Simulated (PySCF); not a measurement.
**Computed and published core binding energies of `C=C`**

Measured values to reproduce (core binding energies): C 1s of C1/C2 290.82 eV [2]; C 1s of C1/C2 290.82 eV [3]; C 1s of C1/C2 290.82 eV [5]; C 1s of C1/C2 290.82 eV [6]; C 1s of C1/C2 290.88 eV [7]. Sources and the comparison follow the method.

Species: C₂H₄.
Cartesian coordinates in Å at the PBE0-D3(BJ)/def2-TZVP level; atoms count from 1:
```
atom  x, y, z in Å
C1    -0.2826    0.0845   -0.5970
C2     0.2910   -0.0946    0.5818
H3    -0.5527    1.0725   -0.9538
H4    -0.5066   -0.7491   -1.2538
H5     0.5136    0.7393    1.2385
H6     0.5600   -1.0826    0.9395
```

Method used: delta-SCF UKS SCAN, pcX-3 on the ionised atom, pcseg-2 elsewhere, spin-free X2C in PySCF. Binding energies are ΔSCF values: E(core-ionised, relaxed orbitals) − E(ground state) at a fixed geometry, referred to the vacuum level.

| atom | environment | level | this calculation (eV) | reference (eV) | difference (eV) | source |
| --- | --- | --- | --- | --- | --- | --- |
| C1/C2 | terminal =CH2 carbon | C 1s | 290.68 | 290.80 | -0.12 | [1] |
| C1/C2 | terminal =CH2 carbon | C 1s | 290.68 | 290.82 | -0.14 | [2] |
| C1/C2 | terminal =CH2 carbon | C 1s | 290.68 | 290.82 | -0.14 | [3] |
| C1/C2 | terminal =CH2 carbon | C 1s | 290.68 | 290.82 | -0.14 | [4] |
| C1/C2 | terminal =CH2 carbon | C 1s | 290.68 | 290.82 | -0.14 | [5] |
| C1/C2 | terminal =CH2 carbon | C 1s | 290.68 | 290.82 | -0.14 | [6] |
| C1/C2 | terminal =CH2 carbon | C 1s | 290.68 | 290.88 | -0.20 | [7] |
| C1/C2 | terminal =CH2 carbon | C 1s | 290.68 | 292.12 | -1.44 | [8] |

[1] computed, CVS-ΔCCSD(T)+ΔCVS, SFX2C-1e, CBS(cc-pCVXZ, X=T,Q,5), gas; Zheng, Zhang, Jin, Southworth, Cheng, Phys. Chem. Chem. Phys. 2022, 24, 13587
[2] measured, gas; Wang, Chong, Molecules 2025, 30, 2887 (The role of exchange energy in modeling core-electron binding energies of strongly polar bonds) Note: vertical.
[3] measured, gas; CORE65 (Golze, Keller, Rinke, J. Phys. Chem. Lett. 2020, 11, 1840), as tabulated in Jana, Herbert, J. Chem. Phys. 2023, 158, 094111, SI
[4] computed, CVS-FCI/ACVTZ, gas; Reference energies for non-relativistic core ionization potentials, arXiv:2604.05920 Note: vertical, non-relativistic; basis ACVTZ (aug-cc-pCVXZ family as the paper defines it).
[5] measured, gas; Reference energies for non-relativistic core ionization potentials, arXiv:2604.05920
[6] measured, gas; Zheng, Zhang, Jin, Southworth, Cheng, Phys. Chem. Chem. Phys. 2022, 24, 13587
[7] measured, gas; Arias-Martinez, Cunha, Oosterbaan, Lee, Head-Gordon, Phys. Chem. Chem. Phys. 2022, 24, 20728 (arXiv:2204.13056)
[8] computed, CVS-FCI/ACVDZ, gas; Reference energies for non-relativistic core ionization potentials, arXiv:2604.05920 Note: vertical, non-relativistic; basis ACVDZ (aug-cc-pCVXZ family as the paper defines it).

Problem. How far is it from the measured entries?

Solution. Over the 2 different measured values (1 distinct line) the mean signed difference is -0.17 eV, the mean unsigned one 0.17 eV and the largest 0.20 eV; the computed references in the table aren't counted. The calculation is vertical and has no vibrational structure, and measured positions depend on the energy calibration.

Atoms equivalent by their bonding share one computed value, that of the first of them. Isolated species at its PBE0-D3(BJ)/def2-TZVP geometry, gas phase.

Time and hardware: the PySCF run behind this (6 atoms in its input) took 7.9 s of wall time on one thread of Arm Neoverse N1, with a peak memory of 0.41 GiB. The host was shared, so the time is rough.
